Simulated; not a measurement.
# Antifluorite Mg₂Sn

Computed with r²SCAN+SOC (plane waves, PAW).

Run with plane-wave cutoff 560 eV, 10×10×10 k mesh, Fermi–Dirac smearing 0.01 eV, PAW data made under PBE.

Cell: measured lattice: a = 6.7665 Å, b = 6.7665 Å, c = 6.7665 Å, α = 90.00°, β = 90.00°, γ = 90.00°.

- band gap = 0.04 eV (indirect)
- smallest direct gap on the k points sampled = 1.85 eV

Measured, for comparison: band gap 0.36 eV (temperature not stated, no zero-point or thermal correction, indirect, Γ–X; as tabulated in Ryu et al. (2019), arXiv:1905.06140). Computed (rounded) less measured: band gap -0.32 eV.

Note: cell and atoms aren't relaxed at this level.

The result took roughly 2.1 core-minutes.
